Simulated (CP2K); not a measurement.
# PBE/DZVP-MOLOPT-SR-GTH (core potential) run of CClF3 (SMILES FC(F)(F)Cl)

Aim: the vertical ionisation energy of CClF3 at PBE/DZVP-MOLOPT-SR-GTH (core potential), from 2 runs. 

The calculation is run with CP2K 2026.2.

2 further runs of the same task are left out: 1 that didn't finish, 1 set aside as unsound or not needed.

**What was measured.**

NIST CCCBDB quotes, for the gas: dipole moment 0.5 D.

How close the calculation comes is told below.

## (1) The molecule

CClF3 has 5 atoms, charge 0, and is taken as a singlet. As SMILES, `FC(F)(F)Cl`. Geometry: relaxed at PBE0-D4/def2-TZVP.

Bond lengths: F1–C2 1.322 Å, C2–F3 1.322 Å, C2–F4 1.322 Å, C2–Cl5 1.756 Å. Angles: F1–C2–F3 108.7°, F1–C2–F4 108.7°, F1–C2–Cl5 110.2°, F3–C2–F4 108.7°, F3–C2–Cl5 110.2°, F4–C2–Cl5 110.2°.

## (2) The energy at PBE/DZVP-MOLOPT-SR-GTH (core potential)

Contents of mol.inp:

```
&FORCE_EVAL
   METHOD QS
   &DFT
      BASIS_SET_FILE_NAME BASIS_MOLOPT
      POTENTIAL_FILE_NAME GTH_POTENTIALS
      CHARGE 0
      MULTIPLICITY 1
      &QS
         METHOD GPW
         EPS_DEFAULT 1.0E-10
      &END QS
      &MGRID
         CUTOFF 400
         REL_CUTOFF 50
         NGRIDS 4
      &END MGRID
      &POISSON
         PERIODIC NONE
         POISSON_SOLVER MULTIPOLE
      &END POISSON
      &SCF
         SCF_GUESS ATOMIC
         EPS_SCF 1.0E-06
         MAX_SCF 100
         ADDED_MOS 10
         &DIAGONALIZATION
            ALGORITHM STANDARD
         &END DIAGONALIZATION
         &MIXING
            METHOD PULAY_MIXING
            ALPHA 0.3
            NBUFFER 8
         &END MIXING
      &END SCF
      &XC
         &XC_FUNCTIONAL PBE
         &END XC_FUNCTIONAL
      &END XC
      &PRINT
         &MOMENTS
            PERIODIC F
            REFERENCE COM
            MAX_MOMENT 1
         &END MOMENTS
         &MO ON
            ENERGIES T
            OCCUPATION_NUMBERS T
            NDIGITS 6
            &EACH
               QS_SCF 0
            &END EACH
            ADD_LAST NUMERIC
         &END MO
         &HIRSHFELD OFF
         &END HIRSHFELD
      &END PRINT
   &END DFT
   &SUBSYS
      &CELL
         ABC [angstrom] 9.1 9.5 9.1
         PERIODIC NONE
      &END CELL
      &COORD
         F      0.213700     0.019100     1.326100
         C     -0.002200    -0.082500     0.026100
         F     -1.249600    -0.474600    -0.167100
         F      0.811700    -0.999000    -0.468500
         Cl     0.276300     1.463300    -0.758000
      &END COORD
      &TOPOLOGY
         &CENTER_COORDINATES
         &END CENTER_COORDINATES
      &END TOPOLOGY
      &KIND F
         BASIS_SET DZVP-MOLOPT-SR-GTH-q7
         POTENTIAL GTH-PBE-q7
      &END KIND
      &KIND C
         BASIS_SET DZVP-MOLOPT-SR-GTH-q4
         POTENTIAL GTH-PBE-q4
      &END KIND
      &KIND Cl
         BASIS_SET DZVP-MOLOPT-SR-GTH-q7
         POTENTIAL GTH-PBE-q7
      &END KIND
   &END SUBSYS
&END FORCE_EVAL

&GLOBAL
   PROJECT_NAME mol
   RUN_TYPE ENERGY
   PRINT_LEVEL MEDIUM
&END GLOBAL
```

Started as:

```sh
$ OMP_NUM_THREADS=1 cp2k.psmp -i mol.inp > mol.out 2>&1
```

The log of the run:

```text
CP2K| version string:                                       CP2K version 2026.2
[...]
 GLOBAL| Method name                                                        CP2K
[...]
 GLOBAL| Run type                                                         ENERGY
[...]
 DFT| Spin restricted Kohn-Sham (RKS) calculation                            RKS
 DFT| Multiplicity                                                             1
[...]
 DFT| Charge                                                                   0
[...]
 FUNCTIONAL| PBE:
 QS| Method:                                                                 GPW
[...]
 QS| Density cutoff [a.u.]:                                                200.0
[...]
 QS| Relative density cutoff [a.u.]:                                        25.0
[...]
                             - Atoms:                                          5
[...]
                             - Spherical basis functions:                     65
[...]
 Number of electrons:                                                         32
[...]
     1 NoMix/Diag. 0.30E+00    0.8     1.07864116       -93.5930230127 -9.36E+01
[...]
    14 Pulay/Diag. 0.30E+00    0.9     0.00000035       -93.4015818063  1.31E-05
  *** SCF run converged in    14 steps ***
[...]
  Overlap energy of the core charge distribution:               0.00000001942197
  Self energy of the core charge distribution:               -239.98607389121969
  Core Hamiltonian energy:                                     66.39908352351765
  Hartree energy:                                              98.83252519472755
  Exchange-correlation energy:                                -18.64711665272686
  Total energy:                                               -93.40158180627938
[...]
                     Mulliken Population Analysis
 #  Atom  Element  Kind  Atomic population                           Net charge
       1     F        1          7.069213                             -0.069213
       2     C        2          3.832141                              0.167859
       3     F        1          7.069356                             -0.069356
       4     F        1          7.069774                             -0.069774
       5     Cl       3          6.959516                              0.040484
 # Total charge                             32.000000                  0.000000
[...]
  Dipole moment [Debye]
    X=  0.5111842E-01 Y=  0.2923942E+00 Z= -0.1441119E+00  Total=      0.3299632
 ENERGY| Total FORCE_EVAL ( QS ) energy [hartree]            -93.401581806279381
[...]
```

It took 13 s on 1 thread of Arm Neoverse V2, shared host; peak memory 1.2 GiB.

## (3) The doublet cation at the same level

Contents of job.inp:

```
&global
   project job
   run_type ENERGY
   print_level MEDIUM
&end global
&force_eval
   method QUICKSTEP
   &dft
      basis_set_file_name BASIS_MOLOPT
      potential_file_name GTH_POTENTIALS
      charge 1
      multiplicity 2
      uks T
      &qs
         method GPW
         eps_default 1.0E-10
      &end qs
      &mgrid
         cutoff 400
         rel_cutoff 50
         ngrids 4
      &end mgrid
      &poisson
         periodic NONE
         poisson_solver MULTIPOLE
      &end poisson
      &scf
         scf_guess ATOMIC
         eps_scf 1.0E-06
         max_scf 30
         &ot
            minimizer DIIS
            preconditioner FULL_ALL
         &end ot
         &outer_scf
            eps_scf 1.0E-06
            max_scf 10
         &end outer_scf
      &end scf
      &xc
         &xc_functional PBE
         &end xc_functional
      &end xc
      &print
         &moments
            periodic F
            reference COM
            max_moment 1
         &end moments
         &mo_cubes
            nlumo 5
            nhomo -1
            write_cube F
         &end mo_cubes
         &hirshfeld OFF
         &end hirshfeld
      &end print
   &end dft
   &subsys
      &cell
         abc 9.1 9.5 9.1
         periodic NONE
      &end cell
      &coord
         F      4.982650     4.536950     5.592050
         C      4.766750     4.435350     4.292050
         F      3.519350     4.043250     4.098850
         F      5.580650     3.518850     3.797450
         Cl     5.045250     5.981150     3.507950
      &end coord
      &kind F
         basis_set DZVP-MOLOPT-SR-GTH-q7
         potential GTH-PBE-q7
      &end kind
      &kind C
         basis_set DZVP-MOLOPT-SR-GTH-q4
         potential GTH-PBE-q4
      &end kind
      &kind Cl
         basis_set DZVP-MOLOPT-SR-GTH-q7
         potential GTH-PBE-q7
      &end kind
   &end subsys
&end force_eval
```

Started as:

```sh
$ OMP_NUM_THREADS=1 cp2k.psmp -i job.inp > job.out 2>&1
```

The log of the run:

```text
CP2K| version string:                                       CP2K version 2026.2
[...]
 GLOBAL| Method name                                                        CP2K
[...]
 GLOBAL| Run type                                                         ENERGY
[...]
 DFT| Spin unrestricted (spin-polarized) Kohn-Sham calculation               UKS
 DFT| Multiplicity                                                             2
[...]
 DFT| Charge                                                                   1
[...]
 FUNCTIONAL| PBE:
 QS| Method:                                                                 GPW
[...]
 QS| Density cutoff [a.u.]:                                                200.0
[...]
 QS| Relative density cutoff [a.u.]:                                        25.0
[...]
                             - Atoms:                                          5
[...]
                             - Spherical basis functions:                     65
[...]
 Number of electrons:                                                         16
[...]
     1 OT DIIS     0.15E+00    1.4     0.09851042       -90.8394305985 -9.08E+01
[...]
     8 OT DIIS     0.15E+00    1.4     0.00000089       -92.9421044387 -1.30E-09
  *** SCF run converged in     8 steps ***
[...]
  Overlap energy of the core charge distribution:               0.00000001942197
  Self energy of the core charge distribution:               -239.98607389121969
  Core Hamiltonian energy:                                     65.80467704877684
  Hartree energy:                                              99.48388980905270
  Exchange-correlation energy:                                -18.24459742473993
  Total energy:                                               -92.94210443870809
[...]
                     Mulliken Population Analysis
 #  Atom  Element  Kind  Atomic population (alpha,beta) Net charge  Spin moment
       1     F        1         3.519397     3.409782     0.070821     0.109614
       2     C        2         1.899984     1.937895     0.162120    -0.037911
       3     F        1         3.519241     3.409899     0.070860     0.109341
       4     F        1         3.497906     3.460935     0.041158     0.036971
       5     Cl       3         3.563472     2.781487     0.655040     0.781985
 # Total charge and spin       16.000000    15.000000     1.000000     1.000000
[...]
  Dipole moment [Debye]
    X=  0.3784554E+00 Y=  0.2900363E+01 Z= -0.1325148E+01  Total=      3.2111291
[...]
 HOMO - LUMO gap [eV] :    0.114275
 ENERGY| Total FORCE_EVAL ( QS ) energy [hartree]            -92.942104438708085
[...]
```

It took 55 s on 1 thread of Arm Neoverse V2, shared host; peak memory 0.91 GiB.

## (4) Outcome

Level: PBE/DZVP-MOLOPT-SR-GTH (core potential).

```
                                          quantity         value
                       singlet CClF3: total energy  -93.40158 Eh
                      singlet CClF3: dipole moment        0.33 D
                        singlet CClF3: HOMO energy      -8.36 eV
                        singlet CClF3: LUMO energy      -1.02 eV
                      singlet CClF3: HOMO–LUMO gap       7.33 eV
                      doublet cation: total energy  -92.94210 Eh
doublet cation: HOMO energy (highest over α and β)     -16.56 eV
 doublet cation: LUMO energy (lowest over α and β)     -16.44 eV
                              doublet cation: ⟨S²⟩         0.752
vertical ionisation energy (to the doublet cation)     12.503 eV
```

What this shows: Removing an electron at fixed nuclei costs 12.50 eV (288 kcal/mol). −ε(HOMO) before ionisation, 8.36 eV, is 4.15 eV below this ionisation energy. At PBE/DZVP-MOLOPT-SR-GTH: Experiment gives 0.50 D for the dipole moment (NIST CCCBDB), so the computed value is 0.17 D (34 %) too low.
